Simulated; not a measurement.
# SiH₄ (triplet): one geometry, many settings at distance Si1–H2 = 1.193 Å

What do other methods and options give for SiH₄ (triplet) at this geometry, and how long do they take?

Computed with an electronic-structure code, Gaussian basis. Level: the settings change from run to run.

19 further runs of the same task are left out: 12 that didn't finish, 7 set aside as unsound or not needed.

## (1) What is computed

The geometry derives from a PBE0/def2-TZVP stationary point (not a proven minimum). One bond is set to the value named and the two fragments are kept rigid.

5 atoms, charge 0, spin multiplicity 3.

Atoms are counted from 1 here; the program's logs count them from 0.

Bond lengths: Si1–H2 1.193 Å, Si1–H3 1.529 Å, Si1–H4 1.529 Å, Si1–H5 1.529 Å. Angles: H2–Si1–H3 90.0°, H2–Si1–H4 90.0°, H2–Si1–H5 180.0°, H3–Si1–H4 180.0°, H3–Si1–H5 90.0°, H4–Si1–H5 90.0°.

## (2) NEVPT2(6,6)/6-31G

The input, in.yaml:

```yaml
crystal:
  periodic: [false, false, false]
  atoms:
    - {symbol: Si, position_ang: [-0.000080, 0.007489, 0.007437]}
    - {symbol: H, position_ang: [-0.009070, 0.853976, 0.848048]}
    - {symbol: H, position_ang: [-0.016577, -1.070143, 1.092424]}
    - {symbol: H, position_ang: [0.016417, 1.085121, -1.077550]}
    - {symbol: H, position_ang: [0.011445, -1.077618, -1.070139]}
basis:
  gaussian: {orbitals: 6-31G}
magnetization: {spin_polarized: false, initial_magnetization: 2}
hamiltonian: {pseudopotentials: {relativity: scalar}}
correlation: {method: sc_nevpt2, electrons: outside_noble_gas, active_space: {window: {electrons: 6, orbitals: 6}}}
```

Run with:

```sh
$ dft run in.yaml --threads 1 --pin off --events-out ev --progress --plain --max-ram 2393MiB
```

What it wrote:

```text
Functional definition: HF
  name "HF"
  cite "Fock, Z. Phys. 61, 126 (1930) doi:10.1007/BF01340294"
  parent pbe
  exchange = exact_x
  correlation = 0
271 factors; integrals over basis functions are off by at most 2.0e-4 eV
mean field evaluation 1: about -7931.3037 eV, gradient 7.7e0 eV
mean field evaluation 2: about -7931.3069 eV, gradient 7.7e0 eV
mean field evaluation 4: about -7931.6150 eV, gradient 2.6e-1 eV
mean field evaluation 8: about -7931.6156 eV, gradient 9.1e-7 eV
mean field -7931.61559242 eV, -291.4814967794 hartree, gradient 1.2e-6 eV, S^2 2.000000; 0 other end points of the search recorded, 0 dependent functions left out
reference -7931.61559242 eV, -291.4814967794 hartree; 10, 8 occupied and 11, 13 virtual orbitals, 271 factors
state -7932.82632106 eV, -291.5259902363 hartree
state -7932.82632106 eV, -291.5259902363 hartree; corrected -7933.75149650 eV, -291.5599898065 hartree
Total energy: -7933.75149650 eV, -291.5599898065 hartree
Relativity: scalar
```

It took 0.42 s on 1 thread of Arm Neoverse V1, shared host.

From the report: 104 determinants; active occupations 1.97, 1.96, 1.00, 1.00, 0.04, 0.03.

## (3) HF/6-31G

in.yaml, as its differences from that of step 2:

```diff
@@ -9,5 +9,5 @@
 basis:
-  gaussian: {orbitals: 6-31G}
+  gaussian: {orbitals: 6-31G, point_charges: [{charge: -0.50, position_ang: [4.341, 0.090, -0.815]}]}
 magnetization: {spin_polarized: false, initial_magnetization: 2}
-hamiltonian: {pseudopotentials: {relativity: scalar}}
-correlation: {method: sc_nevpt2, electrons: outside_noble_gas, active_space: {window: {electrons: 6, orbitals: 6}}}
+hamiltonian: {xc: hf}
+output: {forces: true, orbitals: {seedname: orbitals}}
```

Same command.

What it wrote (excerpt; [...] marks lines left out):

```text
Functional definition: HF
  name "HF"
  cite "Fock, Z. Phys. 61, 126 (1930) doi:10.1007/BF01340294"
  parent pbe
[...]
268 factors; integrals over basis functions are off by at most 2.0e-4 eV
[...]
mean field -7916.79804639 eV, -290.9369620065 hartree, gradient 2.3e-5 eV, S^2 2.000000; 0 other end points of the search recorded, 0 dependent functions left out
[...]
reference -7916.79804639 eV, -290.9369620065 hartree; 10, 8 occupied and 11, 13 virtual orbitals, 268 factors
Total energy: -7916.79804639 eV, -290.9369620065 hartree
Atom 0 at    -0.000080     0.007489     0.007437 Å, force    -0.290755    -7.309785    -7.115900 eV/Å
Atom 1 at    -0.009070     0.853976     0.848048 Å, force     0.045877     7.917799     7.813392 eV/Å
Atom 2 at    -0.016577    -1.070143     1.092424 Å, force     0.071090    -0.771108     0.164444 eV/Å
Atom 3 at     0.016417     1.085121    -1.077550 Å, force     0.086594     0.179174    -0.801261 eV/Å
Atom 4 at     0.011445    -1.077618    -1.070139 Å, force     0.102942    -0.015672    -0.063132 eV/Å
Dipole moment:     0.119943     0.009698    -0.022867 e Å
```

It took 0.18 s on 1 thread of Arm Neoverse V1, shared host.

## (4) CCSD on ROHF/6-31G

in.yaml, as its differences from that of step 3:

```diff
@@ -9,5 +9,6 @@
 basis:
-  gaussian: {orbitals: 6-31G, point_charges: [{charge: -0.50, position_ang: [4.341, 0.090, -0.815]}]}
+  gaussian: {orbitals: 6-31G}
 magnetization: {spin_polarized: false, initial_magnetization: 2}
-hamiltonian: {xc: hf}
-output: {forces: true, orbitals: {seedname: orbitals}}
+correlation: {method: ccsd, electrons: outside_noble_gas}
+accuracy: high
+output: {forces: true}
```

Same command.

What it wrote (excerpt; [...] marks lines left out):

```text
Functional definition: HF
  name "HF"
  cite "Fock, Z. Phys. 61, 126 (1930) doi:10.1007/BF01340294"
  parent pbe
[...]
471 factors; integrals over basis functions are off by at most 4.2e-9 eV
[...]
mean field -7916.78490818 eV, -290.9364791860 hartree, gradient 5.0e-8 eV, S^2 2.000000; 0 other end points of the search recorded, 0 dependent functions left out
5 core orbitals not correlated: weight in the atoms' cores, before any rotation towards them, 1.000 or more for the frozen orbitals, at most 0.000 for the correlated occupied ones
reference -7916.78490818 eV, -290.9364791860 hartree; 5, 3 occupied and 11, 13 virtual orbitals, 471 factors
second order -1.61969614 eV of doubles, -0.10392733 eV of singles
cycle   1  -2.19197364 eV  change   -4.6e-1 eV  update   6.1e-2
[...]
cycle  20  -2.44837458 eV  change  -3.8e-10 eV  update  8.0e-10
[...]
Total energy: -7919.23328276 eV, -291.0264552924 hartree
Atom 0 at    -0.000080     0.007489     0.007437 Å, force     0.076001    -7.155880    -7.106214 eV/Å
Atom 1 at    -0.009070     0.853976     0.848048 Å, force    -0.085397     8.040509     7.984703 eV/Å
Atom 2 at    -0.016577    -1.070143     1.092424 Å, force    -0.009215    -1.030459     0.531548 eV/Å
Atom 3 at     0.016417     1.085121    -1.077550 Å, force     0.014589     0.524486    -1.034009 eV/Å
Atom 4 at     0.011445    -1.077618    -1.070139 Å, force     0.004022    -0.378656    -0.376028 eV/Å
Dipole moment:    -0.000009     0.000815     0.000809 e Å
```

It took 0.66 s on 1 thread of Arm Neoverse V1, shared host.

From the report: correlation -2.4484 eV; T1 0.018; largest double amplitude 0.08.

## (5) CCSDT(Q)/B on ROHF/STO-3G

in.yaml, as its differences from that of step 4:

```diff
@@ -9,5 +9,5 @@
 basis:
-  gaussian: {orbitals: 6-31G}
+  gaussian: {orbitals: STO-3G}
 magnetization: {spin_polarized: false, initial_magnetization: 2}
-correlation: {method: ccsd, electrons: outside_noble_gas}
+correlation: {method: ccsdt_q_b, electrons: outside_noble_gas}
 accuracy: high
```

The command is unchanged.

What it wrote (excerpt; [...] marks lines left out):

```text
Functional definition: HF
  name "HF"
  cite "Fock, Z. Phys. 61, 126 (1930) doi:10.1007/BF01340294"
  parent pbe
[...]
201 factors; integrals over basis functions are off by at most 8.4e-9 eV
[...]
mean field -7825.88124737 eV, -287.5958312681 hartree, gradient 2.4e-8 eV, S^2 2.000000; 0 other end points of the search recorded, 0 dependent functions left out
[...]
5 core orbitals not correlated: weight in the atoms' cores, before any rotation towards them, 0.999 or more for the frozen orbitals, at most 0.000 for the correlated occupied ones
reference -7825.88124737 eV, -287.5958312681 hartree; 5, 3 occupied and 3, 5 virtual orbitals, 201 factors
second order -1.17378766 eV of doubles, -0.10406133 eV of singles
cycle   1  -1.74805357 eV  change   -4.7e-1 eV  update   6.6e-2
[...]
cycle  20  -2.09989499 eV  change  -6.8e-10 eV  update  8.5e-10
perturbative correction 0.00136331 eV, 0.0000501009 hartree
[...]
Total energy: -7827.97977905 eV, -287.6729508847 hartree
Atom 0 at    -0.000080     0.007489     0.007437 Å, force     0.080787    -7.606481    -7.553687 eV/Å
Atom 1 at    -0.009070     0.853976     0.848048 Å, force    -0.085021     8.005178     7.949617 eV/Å
Atom 2 at    -0.016577    -1.070143     1.092424 Å, force     0.004308    -0.308041    -0.385837 eV/Å
Atom 3 at     0.016417     1.085121    -1.077550 Å, force     0.003084    -0.387980    -0.305353 eV/Å
Atom 4 at     0.011445    -1.077618    -1.070139 Å, force    -0.003158     0.297323     0.295260 eV/Å
Dipole moment:     0.000474    -0.044661    -0.044351 e Å
```

Run time: 5 s. Hardware: 1 thread of Arm Neoverse V1, shared host.

From the report: correlation -2.0985 eV; T1 0.017; largest double amplitude 0.11.

## (6) CCSDT(Q)/B on UHF/def2-SVP

in.yaml, as its differences from that of step 5:

```diff
@@ -9,6 +9,5 @@
 basis:
-  gaussian: {orbitals: STO-3G}
-magnetization: {spin_polarized: false, initial_magnetization: 2}
+  gaussian: {orbitals: def2-SVP}
+magnetization: {spin_polarized: true, initial_magnetization: 2}
 correlation: {method: ccsdt_q_b, electrons: outside_noble_gas}
-accuracy: high
 output: {forces: true}
```

Same command.

What it wrote (excerpt; [...] marks lines left out):

```text
Functional definition: HF
  name "HF"
  cite "Fock, Z. Phys. 61, 126 (1930) doi:10.1007/BF01340294"
  parent pbe
[...]
658 factors; integrals over basis functions are off by at most 2.4e-7 eV
[...]
mean field -7916.13260784 eV, -290.9125075907 hartree, gradient 1.7e-6 eV, S^2 2.023941; 0 other end points of the search recorded, 0 dependent functions left out
5 core orbitals not correlated: weight in the atoms' cores, before any rotation towards them, 1.000 or more for the frozen orbitals, at most 0.000 for the correlated occupied ones
reference -7916.13260784 eV, -290.9125075907 hartree; 5, 3 occupied and 28, 30 virtual orbitals, 658 factors
second order -3.23117148 eV of doubles, -0.00000000 eV of singles
cycle   1  -3.83007324 eV  change   -6.0e-1 eV  update   6.5e-2
[...]
cycle  14  -4.20404831 eV  change    5.8e-7 eV  update   3.0e-7
perturbative correction -0.00327372 eV, -0.0001203072 hartree
[...]
Total energy: -7920.33992988 eV, -291.0671238237 hartree
Atom 0 at    -0.000080     0.007489     0.007437 Å, force     0.076511    -7.203893    -7.153894 eV/Å
Atom 1 at    -0.009070     0.853976     0.848048 Å, force    -0.081943     7.715292     7.661744 eV/Å
Atom 2 at    -0.016577    -1.070143     1.092424 Å, force    -0.002475    -0.559598     0.093583 eV/Å
Atom 3 at     0.016417     1.085121    -1.077550 Å, force     0.007465     0.089736    -0.560183 eV/Å
Atom 4 at     0.011445    -1.077618    -1.070139 Å, force     0.000441    -0.041538    -0.041250 eV/Å
Dipole moment:     0.000201    -0.018955    -0.018824 e Å
```

Wall time 55 s (1 thread of Arm Neoverse V1, shared host); peak memory 0.76 GiB.

From the report: ⟨S²⟩ of the determinant 2.024 (pure triplet: 2.00); correlation -4.2073 eV; T1 0.015; largest double amplitude 0.07.

## (7) All runs side by side

Where basis and cores are those of an earlier FCI/6-31G run (-7919.2756 eV), and the state is the same kind, the miss against it is given.

| level | correlated | functions | energy (eV) | from FCI (meV) | time |
| --- | --- | --- | --- | --- | --- |
| NEVPT2(6,6)/6-31G (relativity set) | outside noble gas | 21 | -7933.7515 |  | 0.42 s |
| HF/6-31G (beside a point charge) |  | 21 | -7916.7980 |  | 0.18 s |
| CCSD on ROHF/6-31G | outside noble gas | 21 | -7919.2333 | 42.3 | 0.66 s |
| CCSDT(Q)/B on ROHF/STO-3G | outside noble gas | 13 | -7827.9798 |  | 5 s |
| CCSDT(Q)/B on UHF/def2-SVP | outside noble gas | 38 | -7920.3399 |  | 55 s |

## (8) Results

```
quantity                                     value
    runs                                         5
quickest  HF/6-31G (beside a point charge), 0.18 s
 slowest          CCSDT(Q)/B on UHF/def2-SVP, 55 s
```

**Reading.** Total energies in different bases, with other cores or another treatment of relativity can't be set against each other. CCSDT(Q)/B on UHF/def2-SVP took 303 times as long as HF/6-31G (beside a point charge); the jobs differ in more than the method.
